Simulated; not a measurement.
# AlSiH5 (singlet): PBE, r2SCAN, B97M-V, PBE0, B3LYP over a scan of the distance Al1–H4 along a hydrogen transfer, cc-pVTZ, part 2 of 3

Gaussian basis; cc-pVTZ, all electrons in the functionals. Earlier steps stand in the parts before.

### 14 B97M-V, 1.746 Å

in.yaml

```yaml
crystal:
  periodic: [false, false, false]
  atoms:
    - {symbol: Al, position_ang: [-1.725933, 0.029322, 0.000000]}
    - {symbol: H, position_ang: [-2.518856, 1.402706, 0.000000]}
    - {symbol: H, position_ang: [-2.518857, -1.344062, 0.000000]}
    - {symbol: H, position_ang: [0.020067, 0.029322, 0.000000]}
    - {symbol: Si, position_ang: [1.674067, 0.029322, 0.000000]}
    - {symbol: H, position_ang: [2.286247, -0.844962, 1.090012]}
    - {symbol: H, position_ang: [2.286247, -0.844962, -1.090012]}
basis:
  gaussian: {orbitals: cc-pVTZ}
magnetization: {spin_polarized: true, initial_magnetization: 0}
hamiltonian: {xc: {name: B97M-V}}
```

Run with:

```sh
dft run in.yaml --threads 2 --pin off --events-out ev --progress --plain --max-ram 24576MiB --backend cuda --devices 0, --max-vram 18GiB
```

The program printed, cut to the lines that bear on the results:

```text
Functional definition: B97M-V
  name "B97M-V"
  cite "Mardirossian & Head-Gordon, J. Chem. Phys. 142, 074111 (2015) doi:10.1063/1.4907719"
  cite "Becke, J. Chem. Phys. 107, 8554 (1997) doi:10.1063/1.475007"
  cite "Vydrov & Van Voorhis, J. Chem. Phys. 133, 244103 (2010) doi:10.1063/1.3521275"
  # Of w^i u^j: cxij and so on, Table III.
[...]
  gx(w, u) = cx00 + cx01*u + cx02*u^2 + (cx10 + cx11*u)*w
[...]
  gos(w, u) = cos00 + cos01*u + cos03*u^3 + cos10*w + cos32*w^3*u^2
[...]
      + integral(e_c_pw_mod_opposite_spin*gos(b97_w_opposite, b97_u_opposite)) + vv10(b, c)
848 factors; their error is unknown
[...]
mean field -14549.95010871 eV, -534.7008041848 hartree, gradient 2.7e-5 eV, S^2 0.000000; 5 other end points of the search recorded, 0 dependent functions left out
reference -14549.95017780 eV, -534.7008067237 hartree; 16, 16 occupied and 122, 122 virtual orbitals, 848 factors
Total energy: -14549.95017780 eV, -534.7008067237 hartree
```

Wall time 11 s (1 × H100 (card shared with other runs) with 2 threads of AMD EPYC 7R13, shared host); peak host memory 0.88 GiB.

From the report: ⟨S²⟩ of the determinant 0.000 (pure singlet: 0.00).

From 1.586 Å: +12.8 meV.

### 15 B97M-V, 1.853 Å

in.yaml

```yaml
crystal:
  periodic: [false, false, false]
  atoms:
    - {symbol: Al, position_ang: [-1.727727, 0.029322, 0.000000]}
    - {symbol: H, position_ang: [-2.520651, 1.402706, 0.000000]}
    - {symbol: H, position_ang: [-2.520651, -1.344062, 0.000000]}
    - {symbol: H, position_ang: [0.125273, 0.029322, 0.000000]}
    - {symbol: Si, position_ang: [1.672273, 0.029322, 0.000000]}
    - {symbol: H, position_ang: [2.284453, -0.844962, 1.090012]}
    - {symbol: H, position_ang: [2.284453, -0.844962, -1.090012]}
basis:
  gaussian: {orbitals: cc-pVTZ}
magnetization: {spin_polarized: true, initial_magnetization: 0}
hamiltonian: {xc: {name: B97M-V}}
```

Same command.

The program printed, cut to the lines that bear on the results:

```text
Functional definition: B97M-V
  name "B97M-V"
  cite "Mardirossian & Head-Gordon, J. Chem. Phys. 142, 074111 (2015) doi:10.1063/1.4907719"
  cite "Becke, J. Chem. Phys. 107, 8554 (1997) doi:10.1063/1.475007"
  cite "Vydrov & Van Voorhis, J. Chem. Phys. 133, 244103 (2010) doi:10.1063/1.3521275"
  # Of w^i u^j: cxij and so on, Table III.
[...]
  gx(w, u) = cx00 + cx01*u + cx02*u^2 + (cx10 + cx11*u)*w
[...]
  gos(w, u) = cos00 + cos01*u + cos03*u^3 + cos10*w + cos32*w^3*u^2
[...]
      + integral(e_c_pw_mod_opposite_spin*gos(b97_w_opposite, b97_u_opposite)) + vv10(b, c)
848 factors; their error is unknown
[...]
mean field -14549.79203689 eV, -534.6949951525 hartree, gradient 2.9e-5 eV, S^2 0.000000; 6 other end points of the search recorded, 0 dependent functions left out
reference -14549.79210593 eV, -534.6949976895 hartree; 16, 16 occupied and 122, 122 virtual orbitals, 848 factors
Total energy: -14549.79210593 eV, -534.6949976895 hartree
```

Wall time 15 s (1 × H100 (card shared with other runs) with 2 threads of AMD EPYC 7R13, shared host); peak host memory 0.91 GiB.

From the report: ⟨S²⟩ of the determinant 0.000 (pure singlet: 0.00).

From 1.586 Å: +170.8 meV.

### 16 B97M-V, 1.960 Å

in.yaml

```yaml
crystal:
  periodic: [false, false, false]
  atoms:
    - {symbol: Al, position_ang: [-1.729522, 0.029322, 0.000000]}
    - {symbol: H, position_ang: [-2.522445, 1.402706, 0.000000]}
    - {symbol: H, position_ang: [-2.522445, -1.344062, 0.000000]}
    - {symbol: H, position_ang: [0.230478, 0.029322, 0.000000]}
    - {symbol: Si, position_ang: [1.670478, 0.029322, 0.000000]}
    - {symbol: H, position_ang: [2.282659, -0.844962, 1.090012]}
    - {symbol: H, position_ang: [2.282659, -0.844962, -1.090012]}
basis:
  gaussian: {orbitals: cc-pVTZ}
magnetization: {spin_polarized: true, initial_magnetization: 0}
hamiltonian: {xc: {name: B97M-V}}
```

Launched as before.

The program printed, cut to the lines that bear on the results:

```text
Functional definition: B97M-V
  name "B97M-V"
  cite "Mardirossian & Head-Gordon, J. Chem. Phys. 142, 074111 (2015) doi:10.1063/1.4907719"
  cite "Becke, J. Chem. Phys. 107, 8554 (1997) doi:10.1063/1.475007"
  cite "Vydrov & Van Voorhis, J. Chem. Phys. 133, 244103 (2010) doi:10.1063/1.3521275"
  # Of w^i u^j: cxij and so on, Table III.
[...]
  gx(w, u) = cx00 + cx01*u + cx02*u^2 + (cx10 + cx11*u)*w
[...]
  gos(w, u) = cos00 + cos01*u + cos03*u^3 + cos10*w + cos32*w^3*u^2
[...]
      + integral(e_c_pw_mod_opposite_spin*gos(b97_w_opposite, b97_u_opposite)) + vv10(b, c)
848 factors; their error is unknown
[...]
mean field -14549.48666332 eV, -534.6837728807 hartree, gradient 4.0e-6 eV, S^2 0.000000; 10 other end points of the search recorded, 0 dependent functions left out
reference -14549.48673229 eV, -534.6837754154 hartree; 16, 16 occupied and 122, 122 virtual orbitals, 848 factors
Total energy: -14549.48673229 eV, -534.6837754154 hartree
```

Run time: 47 s. Hardware: 1 × H100 (card shared with other runs) with 2 threads of AMD EPYC 7R13, shared host; peak host memory 0.88 GiB.

From the report: ⟨S²⟩ of the determinant 0.000 (pure singlet: 0.00).

From 1.586 Å: +476.2 meV.

### 17 PBE0, 1.586 Å

in.yaml

```yaml
crystal:
  periodic: [false, false, false]
  atoms:
    - {symbol: Al, position_ang: [-1.723247, 0.029322, 0.000000]}
    - {symbol: H, position_ang: [-2.516171, 1.402706, 0.000000]}
    - {symbol: H, position_ang: [-2.516171, -1.344062, 0.000000]}
    - {symbol: H, position_ang: [-0.137400, 0.029322, 0.000000]}
    - {symbol: Si, position_ang: [1.676753, 0.029322, 0.000000]}
    - {symbol: H, position_ang: [2.288933, -0.844962, 1.090012]}
    - {symbol: H, position_ang: [2.288933, -0.844962, -1.090012]}
basis:
  gaussian: {orbitals: cc-pVTZ}
hamiltonian: {xc: {name: PBE0}}
output: {forces: true, orbitals: {seedname: orbitals}}
```

Launched as before.

The program printed, cut to the lines that bear on the results:

```text
Functional definition: PBE0
  name "PBE0"
  cite "Adamo & Barone, J. Chem. Phys. 110, 6158 (1999) doi:10.1063/1.478522"
  cite "Perdew, Burke & Ernzerhof, Phys. Rev. Lett. 77, 3865 (1996) doi:10.1103/PhysRevLett.77.3865"
  parent pbe
[...]
869 factors; their error is unknown
[...]
mean field -14546.43449537 eV, -534.5716077775 hartree, gradient 3.1e-5 eV, S^2 0.000000; 0 other end points of the search recorded, 0 dependent functions left out
[...]
Atom 3 at    -0.137400     0.029322     0.000000 Å, force     0.732132    -0.372234     0.000000 eV/Å
Atom 4 at     1.676753     0.029322     0.000000 Å, force     1.513902     1.439650    -0.000000 eV/Å
Atom 5 at     2.288933    -0.844962     1.090012 Å, force    -0.656254    -0.352203     0.167784 eV/Å
Atom 6 at     2.288933    -0.844962    -1.090012 Å, force    -0.656254    -0.352203    -0.167784 eV/Å
Dipole moment:    -0.573209    -0.024228    -0.000000 e Å
```

It took 4.6 s on 1 × H100 (card shared with other runs) with 2 threads of AMD EPYC 7R13, shared host; peak host memory 0.79 GiB.

### 18 PBE0, 1.639 Å

in.yaml

```yaml
crystal:
  periodic: [false, false, false]
  atoms:
    - {symbol: Al, position_ang: [-1.724139, 0.029322, 0.000000]}
    - {symbol: H, position_ang: [-2.517062, 1.402706, 0.000000]}
    - {symbol: H, position_ang: [-2.517063, -1.344062, 0.000000]}
    - {symbol: H, position_ang: [-0.085139, 0.029322, 0.000000]}
    - {symbol: Si, position_ang: [1.675861, 0.029322, 0.000000]}
    - {symbol: H, position_ang: [2.288042, -0.844962, 1.090012]}
    - {symbol: H, position_ang: [2.288042, -0.844962, -1.090012]}
basis:
  gaussian: {orbitals: cc-pVTZ}
hamiltonian: {xc: {name: PBE0}}
output: {forces: true, orbitals: {seedname: orbitals}}
```

Launched as before.

The program printed, cut to the lines that bear on the results:

```text
Functional definition: PBE0
  name "PBE0"
  cite "Adamo & Barone, J. Chem. Phys. 110, 6158 (1999) doi:10.1063/1.478522"
  cite "Perdew, Burke & Ernzerhof, Phys. Rev. Lett. 77, 3865 (1996) doi:10.1103/PhysRevLett.77.3865"
  parent pbe
[...]
869 factors; their error is unknown
[...]
mean field -14546.45676897 eV, -534.5724263172 hartree, gradient 3.5e-5 eV, S^2 0.000000; 0 other end points of the search recorded, 0 dependent functions left out
[...]
Atom 3 at    -0.085139     0.029322     0.000000 Å, force     0.121672    -0.330784    -0.000000 eV/Å
Atom 4 at     1.675861     0.029322     0.000000 Å, force     1.642377     1.394744    -0.000000 eV/Å
Atom 5 at     2.288042    -0.844962     1.090012 Å, force    -0.683943    -0.328934     0.172769 eV/Å
Atom 6 at     2.288042    -0.844962    -1.090012 Å, force    -0.683943    -0.328934    -0.172769 eV/Å
Dipole moment:    -0.613330    -0.016005    -0.000000 e Å
```

Run time: 5.5 s. Hardware: 1 × H100 (card shared with other runs) with 2 threads of AMD EPYC 7R13, shared host; peak host memory 0.78 GiB.

From 1.586 Å: -22.3 meV.

Orbitals, density, ELF and potential are computed afterwards from the orbital file.

Frontier orbitals at PBE0/cc-pVTZ, with the share of their density that lies nearest to each atom:

| orbital | energy (eV) | lies on |
| --- | --- | --- |
| HOMO | -5.43 | Si5 58 %; H4, H6, H7 about 12 % each |
| LUMO | -2.53 | Al1 47 %; H2, H4 about 18 % each; H3 15 % |

ELF in a plane through or near 5 of the atoms.

Values, 10 rows by 14 columns:
```
0.00 0.00 0.00 0.00 0.00 0.00 0.00 0.00 0.00 0.00 0.00 0.00 0.00 0.00
0.00 0.00 0.00 0.06 0.42 0.50 0.16 0.00 0.00 0.01 0.03 0.01 0.00 0.00
0.00 0.00 0.04 0.75 0.98 0.99 0.87 0.03 0.02 0.83 0.99 0.94 0.16 0.00
0.00 0.00 0.03 0.54 0.92 0.92 0.77 0.12 0.13 0.97 1.00 1.00 0.88 0.00
0.00 0.00 0.01 0.13 0.30 0.57 0.77 0.99 0.29 0.22 0.89 0.98 0.56 0.01
0.00 0.00 0.04 0.32 0.35 0.07 0.79 0.99 0.09 0.70 0.09 0.18 0.02 0.00
0.00 0.00 0.04 0.18 0.33 0.10 0.15 0.54 0.40 0.93 1.00 0.84 0.06 0.00
0.00 0.00 0.01 0.04 0.07 0.03 0.02 0.02 0.75 1.00 1.00 0.98 0.13 0.00
0.00 0.00 0.00 0.00 0.00 0.00 0.00 0.00 0.27 0.96 0.96 0.38 0.00 0.00
0.00 0.00 0.00 0.00 0.00 0.00 0.00 0.00 0.00 0.00 0.00 0.00 0.00 0.00
```
The map spans 10.5 Å across and 8.2 Å up, centred on the molecule. Atoms in the plane (x, y in Å): Al1 (1.7, 0.0), H2 (2.7, 1.2), H3 (2.2, -1.5), H4 (0.0, 0.2), Si5 (-1.7, 0.5).

On the surface of density 0.002 e/bohr³ the electrostatic potential runs from -1.21 V near Si5 to 4.18 V near Al1.

### 19 PBE0, 1.746 Å

in.yaml

```yaml
crystal:
  periodic: [false, false, false]
  atoms:
    - {symbol: Al, position_ang: [-1.725933, 0.029322, 0.000000]}
    - {symbol: H, position_ang: [-2.518856, 1.402706, 0.000000]}
    - {symbol: H, position_ang: [-2.518857, -1.344062, 0.000000]}
    - {symbol: H, position_ang: [0.020067, 0.029322, 0.000000]}
    - {symbol: Si, position_ang: [1.674067, 0.029322, 0.000000]}
    - {symbol: H, position_ang: [2.286247, -0.844962, 1.090012]}
    - {symbol: H, position_ang: [2.286247, -0.844962, -1.090012]}
basis:
  gaussian: {orbitals: cc-pVTZ}
magnetization: {spin_polarized: true, initial_magnetization: 0}
hamiltonian: {xc: {name: PBE0}}
output: {forces: true, orbitals: {seedname: orbitals}}
```

Same command.

The program printed, cut to the lines that bear on the results:

```text
Functional definition: PBE0
  name "PBE0"
  cite "Adamo & Barone, J. Chem. Phys. 110, 6158 (1999) doi:10.1063/1.478522"
  cite "Perdew, Burke & Ernzerhof, Phys. Rev. Lett. 77, 3865 (1996) doi:10.1103/PhysRevLett.77.3865"
  parent pbe
[...]
869 factors; their error is unknown
[...]
mean field -14546.41236845 eV, -534.5707946280 hartree, gradient 1.9e-5 eV, S^2 0.000000; 1 other end points of the search recorded, 0 dependent functions left out
[...]
Atom 3 at     0.020067     0.029322     0.000000 Å, force    -0.932230    -0.206317    -0.000000 eV/Å
Atom 4 at     1.674067     0.029322     0.000000 Å, force     2.063227     1.232130    -0.000000 eV/Å
Atom 5 at     2.286247    -0.844962     1.090012 Å, force    -0.723078    -0.265452     0.179824 eV/Å
Atom 6 at     2.286247    -0.844962    -1.090012 Å, force    -0.723078    -0.265452    -0.179824 eV/Å
Dipole moment:    -0.680952     0.005823    -0.000000 e Å
```

It took 6.5 s on 1 × H100 (card shared with other runs) with 2 threads of AMD EPYC 7R13, shared host; peak host memory 0.79 GiB.

From the report: ⟨S²⟩ of the determinant 0.000 (pure singlet: 0.00).

From 1.586 Å: +22.1 meV.

### 20 PBE0, 1.853 Å

in.yaml

```yaml
crystal:
  periodic: [false, false, false]
  atoms:
    - {symbol: Al, position_ang: [-1.727727, 0.029322, 0.000000]}
    - {symbol: H, position_ang: [-2.520651, 1.402706, 0.000000]}
    - {symbol: H, position_ang: [-2.520651, -1.344062, 0.000000]}
    - {symbol: H, position_ang: [0.125273, 0.029322, 0.000000]}
    - {symbol: Si, position_ang: [1.672273, 0.029322, 0.000000]}
    - {symbol: H, position_ang: [2.284453, -0.844962, 1.090012]}
    - {symbol: H, position_ang: [2.284453, -0.844962, -1.090012]}
basis:
  gaussian: {orbitals: cc-pVTZ}
magnetization: {spin_polarized: true, initial_magnetization: 0}
hamiltonian: {xc: {name: PBE0}}
output: {forces: true, orbitals: {seedname: orbitals}}
```

The command is unchanged.

The program printed, cut to the lines that bear on the results:

```text
Functional definition: PBE0
  name "PBE0"
  cite "Adamo & Barone, J. Chem. Phys. 110, 6158 (1999) doi:10.1063/1.478522"
  cite "Perdew, Burke & Ernzerhof, Phys. Rev. Lett. 77, 3865 (1996) doi:10.1103/PhysRevLett.77.3865"
  parent pbe
[...]
869 factors; their error is unknown
[...]
mean field -14546.25498071 eV, -534.5650107354 hartree, gradient 1.9e-6 eV, S^2 0.000000; 3 other end points of the search recorded, 0 dependent functions left out
[...]
Atom 3 at     0.125273     0.029322     0.000000 Å, force    -2.051869    -0.025544     0.000000 eV/Å
Atom 4 at     1.672273     0.029322     0.000000 Å, force     2.861677     0.975342     0.000000 eV/Å
Atom 5 at     2.284453    -0.844962     1.090012 Å, force    -0.738081    -0.183878     0.183401 eV/Å
Atom 6 at     2.284453    -0.844962    -1.090012 Å, force    -0.738081    -0.183878    -0.183401 eV/Å
Dipole moment:    -0.726308     0.033961     0.000000 e Å
```

Run time: 9.5 s. Hardware: 1 × H100 (card shared with other runs) with 2 threads of AMD EPYC 7R13, shared host; peak host memory 0.8 GiB.

From the report: ⟨S²⟩ of the determinant 0.000 (pure singlet: 0.00).

From 1.586 Å: +179.5 meV.

Orbitals, density, ELF and potential are computed afterwards from the orbital file.

Frontier orbitals at PBE0/cc-pVTZ (alpha spin), with the share of their density that lies nearest to each atom:

| orbital | energy (eV) | lies on |
| --- | --- | --- |
| HOMO-1 | -8.53 | H6, H7 about 40 % each; Si5 16 % |
| HOMO | -5.23 | Si5 51 %; H4 16 %; H6, H7 about 10 % each |
| LUMO | -2.64 | Al1 54 %; H2, H3, H4 about 15 % each |

ELF in a plane through or near 5 of the atoms.

Ten even steps from ' ' (0.00) to '@' (1.00):
```
                                                        
                                                        
              ::==++++--..                              
          ..==##@@@@@@%%**..        ::++**++--          
          ==##@@@@@@@@@@%%--      ::%%@@@@@@@@##..      
          ==##@@@@@@@@@@%%::      ++@@@@@@@@@@@@++      
          ::++%%@@%%%%@@%%--..  ..++@@@@@@@@@@@@%%      
            ::==..::..**##****==::==%%@@@@@@@@@@%%      
            ....--####--%%@@@@%%--  ::--@@@@@@@@++      
          ..::--..==----@@@@@@##..####++::**++--        
          ..::==::..  ==%%@@@@**..####**  ::::          
          ..::====--..::++%%%%**::::--..**++--          
            ..::--::......====----**@@@@@@@@@@==        
              ......      ....::++@@@@@@@@@@@@##..      
                              ..++@@@@@@@@@@@@##..      
                                --@@@@@@@@@@@@++        
                                ..**@@@@@@%%++          
                                    ::----..            
                                                        
                                                        
```
The map spans 10.6 Å across and 8.2 Å up, centred on the molecule. Atoms in the plane (x, y in Å): Al1 (1.7, 0.0), H2 (2.7, 1.2), H3 (2.2, -1.5), H4 (-0.1, 0.3), Si5 (-1.7, 0.5).

log10 of the density (e/Å³) in the same plane.

Ten even steps from ' ' (-4.0) to '@' (1.9):
```
                                                        
            ................                            
          ..::::::::::::::....    ..............        
        ..::::------------::::....::::::--::::::..      
      ..::::--============--::::::----======----::..    
      ..::--====++++++++====------====++++++==--::....  
      ..::--==++++****++++==========++******++==--::..  
      ..--====++**##******++++++++++++**##**++==--::..  
      ::--==++++%%@@@@********++++**********++==--::..  
    ..::--==++++##%%##****##******%%@@##++++====::....  
    ..::--==++++******++******++**%%@@%%++++==--::....  
    ..::--====++++++++++++++++++++**##**++++==--::..    
    ..::----====================++++******++==--::..    
      ..::------==------------====++**##**++==--::..    
      ....::::------::::::::----==++++****++==--::..    
          ....::::::::::::::::::--==========--::..      
              ................::::----------::::..      
                              ....::::::::::....        
                                  ..........            
                                                        
```
The map spans 10.6 Å across and 8.2 Å up, centred on the molecule. Atoms in the plane (x, y in Å): Al1 (1.7, 0.0), H2 (2.7, 1.2), H3 (2.2, -1.5), H4 (-0.1, 0.3), Si5 (-1.7, 0.5).

On the surface of density 0.002 e/bohr³ the electrostatic potential runs from -1.23 V near Si5 to 4.09 V near Al1.

### 21 PBE0, 1.960 Å

in.yaml

```yaml
crystal:
  periodic: [false, false, false]
  atoms:
    - {symbol: Al, position_ang: [-1.729522, 0.029322, 0.000000]}
    - {symbol: H, position_ang: [-2.522445, 1.402706, 0.000000]}
    - {symbol: H, position_ang: [-2.522445, -1.344062, 0.000000]}
    - {symbol: H, position_ang: [0.230478, 0.029322, 0.000000]}
    - {symbol: Si, position_ang: [1.670478, 0.029322, 0.000000]}
    - {symbol: H, position_ang: [2.282659, -0.844962, 1.090012]}
    - {symbol: H, position_ang: [2.282659, -0.844962, -1.090012]}
basis:
  gaussian: {orbitals: cc-pVTZ}
magnetization: {spin_polarized: true, initial_magnetization: 0}
hamiltonian: {xc: {name: PBE0}}
output: {orbitals: {seedname: orbitals}}
```

The command is unchanged.

The program printed, cut to the lines that bear on the results:

```text
Functional definition: PBE0
  name "PBE0"
  cite "Adamo & Barone, J. Chem. Phys. 110, 6158 (1999) doi:10.1063/1.478522"
  cite "Perdew, Burke & Ernzerhof, Phys. Rev. Lett. 77, 3865 (1996) doi:10.1103/PhysRevLett.77.3865"
  parent pbe
[...]
869 factors; their error is unknown
[...]
mean field -14545.96374686 eV, -534.5543080887 hartree, gradient 1.5e-5 eV, S^2 0.150539; 4 other end points of the search recorded, 0 dependent functions left out
reference -14545.96378212 eV, -534.5543093847 hartree; 16, 16 occupied and 122, 122 virtual orbitals, 869 factors
Total energy: -14545.96378212 eV, -534.5543093847 hartree
```

Wall time 16 s (1 × H100 (card shared with other runs) with 2 threads of AMD EPYC 7R13, shared host); peak host memory 0.81 GiB.

From the report: ⟨S²⟩ of the determinant 0.151 (pure singlet: 0.00).

From 1.586 Å: +470.7 meV.

The fields below are evaluated on a grid from the run's orbitals.

Frontier orbitals at PBE0/cc-pVTZ (alpha spin), with the share of their density that lies nearest to each atom:

```csv
orbital,energy (eV),lies on
HOMO,-5.46,"Si5 59 %; H4 14 %; H6, H7 about 10 % each"
LUMO,-2.49,"Al1 53 %; H2, H3 about 16 % each; H4 12 %"
```

ELF in a plane through or near 5 of the atoms.

Values, 10 rows by 14 columns:
```
0.00 0.00 0.00 0.00 0.00 0.00 0.00 0.00 0.00 0.00 0.00 0.00 0.00 0.00
0.00 0.00 0.00 0.05 0.44 0.48 0.15 0.00 0.00 0.01 0.03 0.01 0.00 0.00
0.00 0.00 0.05 0.71 0.98 0.98 0.81 0.01 0.01 0.84 0.99 0.96 0.15 0.00
0.00 0.00 0.04 0.58 0.92 0.86 0.78 0.09 0.14 0.98 1.00 1.00 0.84 0.00
0.00 0.00 0.01 0.16 0.35 0.75 0.88 0.93 0.32 0.21 0.90 0.98 0.49 0.01
0.00 0.00 0.02 0.26 0.28 0.09 0.91 0.93 0.17 0.70 0.09 0.20 0.02 0.00
0.00 0.00 0.02 0.13 0.31 0.15 0.20 0.45 0.41 0.93 1.00 0.92 0.07 0.00
0.00 0.00 0.00 0.03 0.06 0.06 0.04 0.04 0.47 1.00 1.00 0.99 0.14 0.00
0.00 0.00 0.00 0.00 0.00 0.00 0.00 0.00 0.08 0.94 0.95 0.59 0.00 0.00
0.00 0.00 0.00 0.00 0.00 0.00 0.00 0.00 0.00 0.00 0.00 0.00 0.00 0.00
```
The map spans 10.6 Å across and 8.2 Å up, centred on the molecule. Atoms in the plane (x, y in Å): Al1 (1.7, 0.0), H2 (2.7, 1.2), H3 (2.3, -1.5), H4 (-0.2, 0.3), Si5 (-1.7, 0.5).

On the surface of density 0.002 e/bohr³ the electrostatic potential runs from -1.04 V near Si5 to 3.86 V near Al1.

The spin density lies nearest to Si5 37 %; Al1 21 % (beta excess); H4 18 % (beta excess); H3 7 % (beta excess).

### 22 B3LYP, 1.586 Å

in.yaml

```yaml
crystal:
  periodic: [false, false, false]
  atoms:
    - {symbol: Al, position_ang: [-1.723247, 0.029322, 0.000000]}
    - {symbol: H, position_ang: [-2.516171, 1.402706, 0.000000]}
    - {symbol: H, position_ang: [-2.516171, -1.344062, 0.000000]}
    - {symbol: H, position_ang: [-0.137400, 0.029322, 0.000000]}
    - {symbol: Si, position_ang: [1.676753, 0.029322, 0.000000]}
    - {symbol: H, position_ang: [2.288933, -0.844962, 1.090012]}
    - {symbol: H, position_ang: [2.288933, -0.844962, -1.090012]}
basis:
  gaussian: {orbitals: cc-pVTZ}
hamiltonian: {xc: {name: B3LYP}}
```

Same command.

The program printed, cut to the lines that bear on the results:

```text
Functional definition: B3LYP
  name "B3LYP"
  cite "Stephens, Devlin, Chabalowski & Frisch, J. Phys. Chem. 98, 11623 (1994) doi:10.1021/j100096a001"
  cite "Becke, Phys. Rev. A 38, 3098 (1988) doi:10.1103/PhysRevA.38.3098"
  cite "Lee, Yang & Parr, Phys. Rev. B 37, 785 (1988) doi:10.1103/PhysRevB.37.785"
  cite "Vosko, Wilk & Nusair, Can. J. Phys. 58, 1200 (1980) doi:10.1139/p80-159"
[...]
869 factors; their error is unknown
[...]
mean field -14554.67708781 eV, -534.8745174625 hartree, gradient 2.5e-5 eV, S^2 0.000000; 0 other end points of the search recorded, 0 dependent functions left out
reference -14554.67736743 eV, -534.8745277385 hartree; 16, 16 occupied and 122, 122 virtual orbitals, 869 factors
Total energy: -14554.67736743 eV, -534.8745277385 hartree
```

Run time: 4.2 s. Hardware: 1 × H100 (card shared with other runs) with 2 threads of AMD EPYC 7R13, shared host; peak host memory 0.77 GiB.

(Part 2 of 3 ends here.)
